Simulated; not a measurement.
# NH₂O (quartet): correlated methods under varied settings at distance O1–H3 along a hydrogen transfer = 1.201 Å

Aim: run NH₂O (quartet) at one geometry under a spread of methods and options, and see what each costs and gives.

Computed with an electronic-structure code, Gaussian basis. Level: the settings change from run to run.

6 further runs of the same task are left out: 6 that didn't finish.

**1. The geometry**

The geometry derives from fragments relaxed apart (PBE0/def2-TZVP) and kept rigid, so it is no stationary point. A hydrogen atom is moved between rigid fragments.

4 atoms, charge 0, spin multiplicity 4.

Atoms are counted from 1 here; the program's logs count them from 0.

Bond lengths: O1–H2 0.960 Å, O1–H3 1.201 Å, H3–N4 1.040 Å. Angles: H2–O1–H3 105.1°, O1–H3–N4 180.0°.

**2. CCSD/6-31++G****

in.yaml reads:

```yaml
crystal:
  periodic: [false, false, false]
  atoms:
    - {symbol: O, position_ang: [-1.010189, -0.029165, 0.000000]}
    - {symbol: H, position_ang: [-1.259499, 0.897410, 0.000000]}
    - {symbol: H, position_ang: [0.190811, -0.029165, 0.000000]}
    - {symbol: N, position_ang: [1.230811, -0.029165, 0.000000]}
basis:
  gaussian: {orbitals: "6-31++G**"}
magnetization: {spin_polarized: true, initial_magnetization: 3}
hamiltonian: {xc: {name: PBE0}}
correlation: {method: ccsd, electrons: valence, diis_vectors: 1}
```

The run is started by

```
> dft run in.yaml --threads 1 --pin off --events-out ev --progress --plain --max-ram 2393MiB
```

Standard output:

```text
Functional definition: PBE0
  name "PBE0"
  cite "Adamo & Barone, J. Chem. Phys. 110, 6158 (1999) doi:10.1063/1.478522"
  cite "Perdew, Burke & Ernzerhof, Phys. Rev. Lett. 77, 3865 (1996) doi:10.1103/PhysRevLett.77.3865"
  parent pbe
  parameter a = 0.25
  parameter kappa = 0.804
  parameter beta = 0.06672455060314922
  exchange = (1 - a)*pbe_x(kappa = kappa, mu = beta*pi^2/3) + a*exact_x
  correlation = pbe_c(beta = beta)
454 factors; integrals over basis functions are off by at most 1.2e-3 eV
mean field evaluation 1: about -3556.4727 eV, gradient 3.0e1 eV
mean field evaluation 2: about -3556.5423 eV, gradient 3.0e1 eV
mean field evaluation 4: about -3559.0025 eV, gradient 1.2e1 eV
mean field evaluation 8: about -3559.8915 eV, gradient 1.0e0 eV
mean field evaluation 16: about -3559.9008 eV, gradient 2.8e-4 eV
mean field evaluation 32: about -3557.9994 eV, gradient 9.7e-1 eV
mean field -3559.90081991 eV, -130.8239421442 hartree, gradient 9.0e-6 eV, S^2 3.760912; 3 other end points of the search recorded, 0 dependent functions left out
2 core orbitals not correlated: weight in the atoms' cores, before any rotation towards them, 1.000 or more for the frozen orbitals, at most 0.000 for the correlated occupied ones
reference -3545.83005701 eV, -130.3068511453 hartree; 8, 5 occupied and 40, 43 virtual orbitals, 454 factors
second order -8.42917284 eV of doubles, -0.23636843 eV of singles
cycle   1  -8.66374131 eV  change    5.0e-3 eV  update   8.0e-2
cycle   2  -8.90415427 eV  change   -2.4e-1 eV  update   2.9e-2
cycle   3  -8.94815010 eV  change   -4.4e-2 eV  update   1.1e-2
cycle   4  -8.97611012 eV  change   -2.8e-2 eV  update   5.6e-3
cycle   5  -8.97993600 eV  change   -3.8e-3 eV  update   3.2e-3
cycle   6  -8.98312766 eV  change   -3.2e-3 eV  update   1.8e-3
cycle   7  -8.98296139 eV  change    1.7e-4 eV  update   1.3e-3
cycle   8  -8.98428933 eV  change   -1.3e-3 eV  update   9.3e-4
cycle   9  -8.98400402 eV  change    2.9e-4 eV  update   6.7e-4
cycle  10  -8.98458273 eV  change   -5.8e-4 eV  update   3.8e-4
cycle  11  -8.98436546 eV  change    2.2e-4 eV  update   3.0e-4
cycle  12  -8.98451418 eV  change   -1.5e-4 eV  update   2.2e-4
cycle  13  -8.98439197 eV  change    1.2e-4 eV  update   1.7e-4
cycle  14  -8.98453498 eV  change   -1.4e-4 eV  update   9.2e-5
cycle  15  -8.98447342 eV  change    6.2e-5 eV  update   7.4e-5
cycle  16  -8.98450387 eV  change   -3.0e-5 eV  update   5.2e-5
cycle  17  -8.98447412 eV  change    3.0e-5 eV  update   4.2e-5
cycle  18  -8.98450829 eV  change   -3.4e-5 eV  update   2.3e-5
cycle  19  -8.98449207 eV  change    1.6e-5 eV  update   1.8e-5
cycle  20  -8.98449957 eV  change   -7.5e-6 eV  update   1.3e-5
Total energy: -3554.81455659 eV, -130.6370254147 hartree
```

Wall time 3.8 s (1 thread of Intel Xeon Platinum 8259CL at 2.50GHz, shared host).

From the report: ⟨S²⟩ of the determinant 3.761 (pure quartet: 3.75); correlation -8.9845 eV; T1 0.010; largest double amplitude 0.06. The orbitals are Kohn-Sham ones, so correlation energy and T1 don't compare with those on Hartree-Fock orbitals.

**3. CASSCF(9,6)/cc-pVDZ**

in.yaml reads:

```yaml
crystal:
  periodic: [false, false, false]
  atoms:
    - {symbol: O, position_ang: [-1.010189, -0.029165, 0.000000]}
    - {symbol: H, position_ang: [-1.259499, 0.897410, 0.000000]}
    - {symbol: H, position_ang: [0.190811, -0.029165, 0.000000]}
    - {symbol: N, position_ang: [1.230811, -0.029165, 0.000000]}
basis:
  gaussian: {orbitals: cc-pVDZ}
magnetization: {spin_polarized: false, initial_magnetization: 3}
correlation: {active_space: {window: {electrons: 9, orbitals: 6}}}
accuracy: high
scf: {lower_state_search: off}
output: {forces: true}
```

The command is unchanged.

Standard output:

```text
Functional definition: HF
  name "HF"
  cite "Fock, Z. Phys. 61, 126 (1930) doi:10.1007/BF01340294"
  parent pbe
  exchange = exact_x
  correlation = 0
these checks for a lower state are left out or cut short: stability, starts, cluster_reference, orbital_swaps, neighbouring_geometries, increment
748 factors; integrals over basis functions are off by at most 3.2e-9 eV
mean field evaluation 1: about -3543.1340 eV, gradient 3.1e1 eV
mean field evaluation 2: about -3543.1552 eV, gradient 3.1e1 eV
mean field evaluation 4: about -3545.6005 eV, gradient 4.8e0 eV
mean field evaluation 8: about -3545.7848 eV, gradient 1.2e0 eV
mean field evaluation 16: about -3545.8499 eV, gradient 8.6e-3 eV
mean field -3545.84986393 eV, -130.3075790362 hartree, gradient 5.7e-8 eV, S^2 3.750000; 0 other end points of the search recorded, 0 dependent functions left out
reference -3545.84986393 eV, -130.3075790362 hartree; 10, 7 occupied and 28, 31 virtual orbitals, 748 factors
state -3545.88552281 eV, -130.3088894756 hartree
the calculation of the forces begins
Total energy: -3545.88552281 eV, -130.3088894756 hartree
Atom 0 at    -1.010189    -0.029165     0.000000 Å, force    -2.624407     0.040272    -0.000000 eV/Å
Atom 1 at    -1.259499     0.897410     0.000000 Å, force     0.304018    -0.121362     0.000000 eV/Å
Atom 2 at     0.190811    -0.029165     0.000000 Å, force    -0.770487    -0.067035     0.000000 eV/Å
Atom 3 at     1.230811    -0.029165     0.000000 Å, force     3.090877     0.148125    -0.000000 eV/Å
Dipole moment:    -0.261600     0.354641    -0.000000 e Å
Checks for a lower state left out: stability, starts, cluster_reference, orbital_swaps, neighbouring_geometries, increment
```

It took 0.84 s on 1 thread of Intel Xeon Platinum 8259CL at 2.50GHz, shared host.

From the report: 20 determinants; active occupations 2.00, 2.00, 2.00, 1.00, 1.00, 1.00.

**4. CCSD(T)/cc-pVDZ**

in.yaml: that of step 3 with these lines changed.

```diff
@@ -10,5 +10,4 @@
 magnetization: {spin_polarized: false, initial_magnetization: 3}
-correlation: {active_space: {window: {electrons: 9, orbitals: 6}}}
-accuracy: high
-scf: {lower_state_search: off}
-output: {forces: true}
+hamiltonian: {xc: {name: PBE0}}
+correlation: {method: ccsd_t, electrons: outside_noble_gas}
+scf: {lower_state_search: light}
```

Launched as before.

Standard output:

```text
Functional definition: PBE0
  name "PBE0"
  cite "Adamo & Barone, J. Chem. Phys. 110, 6158 (1999) doi:10.1063/1.478522"
  cite "Perdew, Burke & Ernzerhof, Phys. Rev. Lett. 77, 3865 (1996) doi:10.1103/PhysRevLett.77.3865"
  parent pbe
  parameter a = 0.25
  parameter kappa = 0.804
  parameter beta = 0.06672455060314922
  exchange = (1 - a)*pbe_x(kappa = kappa, mu = beta*pi^2/3) + a*exact_x
  correlation = pbe_c(beta = beta)
354 factors; integrals over basis functions are off by at most 1.4e-3 eV
mean field evaluation 1: about -3556.6432 eV, gradient 3.8e1 eV
mean field evaluation 2: about -3556.7176 eV, gradient 3.8e1 eV
mean field evaluation 4: about -3556.5914 eV, gradient 2.7e1 eV
mean field evaluation 8: about -3559.6467 eV, gradient 1.9e0 eV
mean field evaluation 16: about -3559.6616 eV, gradient 3.5e-3 eV
mean field evaluation 32: about -3556.5873 eV, gradient 2.3e1 eV
mean field -3559.66162033 eV, -130.8151517218 hartree, gradient 8.4e-6 eV, S^2 3.750000; 3 other end points of the search recorded, 0 dependent functions left out
mean field evaluation 64: about -3546.3418 eV, gradient 9.6e-1 eV
mean field evaluation 96: about -3545.1802 eV, gradient 1.1e0 eV
2 core orbitals not correlated: weight in the atoms' cores, before any rotation towards them, 1.000 or more for the frozen orbitals, at most 0.000 for the correlated occupied ones
reference -3545.57918793 eV, -130.2976318766 hartree; 8, 5 occupied and 28, 31 virtual orbitals, 354 factors
second order -8.42950930 eV of doubles, -0.43127340 eV of singles
cycle   1  -8.94452700 eV  change   -3.2e-1 eV  update   6.1e-2
cycle   2  -9.15942508 eV  change   -2.1e-1 eV  update   2.1e-2
cycle   3  -9.23185874 eV  change   -7.2e-2 eV  update   7.9e-3
cycle   4  -9.23558559 eV  change   -3.7e-3 eV  update   2.6e-3
cycle   5  -9.23563559 eV  change   -5.0e-5 eV  update   1.3e-3
cycle   6  -9.23546639 eV  change    1.7e-4 eV  update   7.0e-4
cycle   7  -9.23538075 eV  change    8.6e-5 eV  update   3.6e-4
cycle   8  -9.23532328 eV  change    5.7e-5 eV  update   1.7e-4
cycle   9  -9.23526145 eV  change    6.2e-5 eV  update   6.0e-5
cycle  10  -9.23525219 eV  change    9.3e-6 eV  update   2.6e-5
cycle  11  -9.23525251 eV  change   -3.2e-7 eV  update   1.3e-5
perturbative correction -0.19495589 eV, -0.0071644967 hartree
WARN: these amplitudes may be one of several solutions (largest doubles amplitude 0.05, level shift 1.32 eV)
Total energy: -3555.00939633 eV, -130.6441856432 hartree
```

It took 3.4 s on 1 thread of Intel Xeon Platinum 8259CL at 2.50GHz, shared host.

From the report: correlation -9.4302 eV; T1 0.019; largest double amplitude 0.05. The orbitals are Kohn-Sham ones, so correlation energy and T1 don't compare with those on Hartree-Fock orbitals. The report flags that the cluster equations may have other roots.

**5. CCSDT on ROHF/6-31G**

in.yaml: that of step 4 with these lines changed.

```diff
@@ -8,6 +8,5 @@
 basis:
-  gaussian: {orbitals: cc-pVDZ}
+  gaussian: {orbitals: 6-31G}
 magnetization: {spin_polarized: false, initial_magnetization: 3}
-hamiltonian: {xc: {name: PBE0}}
-correlation: {method: ccsd_t, electrons: outside_noble_gas}
-scf: {lower_state_search: light}
+correlation: {method: ccsdt, electrons: valence}
+accuracy: high
```

Same command.

Standard output:

```text
Functional definition: HF
  name "HF"
  cite "Fock, Z. Phys. 61, 126 (1930) doi:10.1007/BF01340294"
  parent pbe
  exchange = exact_x
  correlation = 0
465 factors; integrals over basis functions are off by at most 3.4e-9 eV
mean field evaluation 1: about -3541.8810 eV, gradient 2.9e1 eV
mean field evaluation 2: about -3541.9054 eV, gradient 3.0e1 eV
mean field evaluation 4: about -3544.2860 eV, gradient 3.3e0 eV
mean field evaluation 8: about -3544.3793 eV, gradient 1.0e0 eV
mean field evaluation 16: about -3544.4278 eV, gradient 1.3e-3 eV
mean field evaluation 32: about -3544.4268 eV, gradient 2.6e-1 eV
mean field evaluation 64: about -3542.8194 eV, gradient 1.5e1 eV
mean field evaluation 96: about -3543.6769 eV, gradient 6.5e0 eV
mean field evaluation 128: about -3543.4452 eV, gradient 6.4e-3 eV
mean field evaluation 160: about -3543.4453 eV, gradient 2.5e-3 eV
mean field evaluation 192: about -3540.3525 eV, gradient 5.0e-2 eV
mean field evaluation 224: about -3541.2314 eV, gradient 1.6e1 eV
mean field evaluation 256: about -3538.5877 eV, gradient 2.3e1 eV
mean field evaluation 288: about -3534.2467 eV, gradient 4.0e1 eV
mean field evaluation 320: about -3543.4453 eV, gradient 4.2e-3 eV
mean field evaluation 352: about -3544.4278 eV, gradient 3.3e-3 eV
mean field -3544.42776845 eV, -130.2553179910 hartree, gradient 2.5e-8 eV, S^2 3.750000; 11 other end points of the search recorded, 0 dependent functions left out
mean field evaluation 384: about -3544.7498 eV, gradient 2.6e0 eV
mean field evaluation 416: about -3539.3388 eV, gradient 1.2e1 eV
determinant -3544.42776845 eV, -130.2553179910 hartree, with singles and doubles -3549.87741215 eV, -130.4555887033 hartree
determinant -3543.44525445 eV, -130.2192112677 hartree, with singles and doubles -3548.02243863 eV, -130.3874196837 hartree
determinant -3541.48588892 eV, -130.1472059125 hartree, with singles and doubles -3545.87415213 eV, -130.3084716111 hartree
determinant -3541.32106457 eV, -130.1411487294 hartree, with singles and doubles -3545.99182066 eV, -130.3127958497 hartree
2 core orbitals not correlated: weight in the atoms' cores, before any rotation towards them, 1.000 or more for the frozen orbitals, at most 0.000 for the correlated occupied ones
reference -3544.42776845 eV, -130.2553179910 hartree; 8, 5 occupied and 12, 15 virtual orbitals, 465 factors
second order -4.67257229 eV of doubles, -0.24827838 eV of singles
cycle   1  -5.12407036 eV  change   -1.9e-1 eV  update   7.8e-2
cycle   2  -5.41301030 eV  change   -2.9e-1 eV  update   3.1e-2
cycle   3  -5.53098677 eV  change   -1.2e-1 eV  update   2.6e-2
cycle   4  -5.53504120 eV  change   -4.1e-3 eV  update   1.3e-2
cycle   5  -5.53180936 eV  change    3.2e-3 eV  update   7.7e-3
cycle   6  -5.53346420 eV  change   -1.7e-3 eV  update   3.6e-3
cycle   7  -5.53469080 eV  change   -1.2e-3 eV  update   2.7e-3
cycle   8  -5.53654433 eV  change   -1.9e-3 eV  update   1.6e-3
cycle   9  -5.53766831 eV  change   -1.1e-3 eV  update   8.9e-4
cycle  10  -5.53777074 eV  change   -1.0e-4 eV  update   4.8e-4
cycle  11  -5.53800144 eV  change   -2.3e-4 eV  update   2.3e-4
cycle  12  -5.53804688 eV  change   -4.5e-5 eV  update   1.1e-4
cycle  13  -5.53810398 eV  change   -5.7e-5 eV  update   5.2e-5
cycle  14  -5.53813461 eV  change   -3.1e-5 eV  update   2.6e-5
cycle  15  -5.53813693 eV  change   -2.3e-6 eV  update   9.6e-6
cycle  16  -5.53813650 eV  change    4.2e-7 eV  update   5.2e-6
cycle  17  -5.53813446 eV  change    2.0e-6 eV  update   2.9e-6
cycle  18  -5.53813371 eV  change    7.5e-7 eV  update   1.6e-6
cycle  19  -5.53813358 eV  change    1.3e-7 eV  update   8.3e-7
cycle  20  -5.53813393 eV  change   -3.5e-7 eV  update   4.9e-7
cycle  21  -5.53813422 eV  change   -2.9e-7 eV  update   2.6e-7
cycle  22  -5.53813431 eV  change   -9.0e-8 eV  update   1.2e-7
cycle  23  -5.53813439 eV  change   -7.7e-8 eV  update   6.6e-8
cycle  24  -5.53813439 eV  change    4.6e-9 eV  update   2.8e-8
cycle  25  -5.53813441 eV  change   -2.3e-8 eV  update   2.2e-8
cycle  26  -5.53813442 eV  change   -1.2e-8 eV  update   1.1e-8
cycle  27  -5.53813443 eV  change   -8.2e-9 eV  update   5.7e-9
cycle  28  -5.53813443 eV  change   -1.7e-9 eV  update   2.1e-9
cycle  29  -5.53813443 eV  change   6.9e-10 eV  update   1.0e-9
Total energy: -3549.96590288 eV, -130.4588406774 hartree
```

It took 6.5 s on 1 thread of Intel Xeon Platinum 8259CL at 2.50GHz, shared host.

From the report: correlation -5.5381 eV; T1 0.037; largest double amplitude 0.06.

**6. All runs side by side**

Where basis and cores are those of an earlier UCCSDT(Q)/cc-pVDZ run (-3555.0706 eV), and the state is the same kind, the miss against it is given. † marks a result that the program doubts.

```csv
level,correlated,functions,energy (eV),from UCCSDT(Q) (meV),time
CCSD/6-31++G** (on PBE0 orbitals),valence,50,-3554.8146,,3.8 s
"CASSCF(9,6)/cc-pVDZ",,38,-3545.8855,9185.1,0.84 s
CCSD(T)/cc-pVDZ (on PBE0 orbitals) †,outside noble gas,38,-3555.0094,61.2,3.4 s
CCSDT on ROHF/6-31G,valence,22,-3549.9659,,6.5 s
```

**7. What came out**

```
quantity                        value
    runs                            4
quickest  CASSCF(9,6)/cc-pVDZ, 0.84 s
 slowest   CCSDT on ROHF/6-31G, 6.5 s
```

**Reading.** Total energies in different bases, with other cores or another treatment of relativity can't be set against each other. CCSDT on ROHF/6-31G took 8 times as long as CASSCF(9,6)/cc-pVDZ; the jobs differ in more than the method. Hartree-Fock, CASSCF and CASCI lack dynamic correlation by design. Cores frozen from Kohn-Sham orbitals shift the total energy.
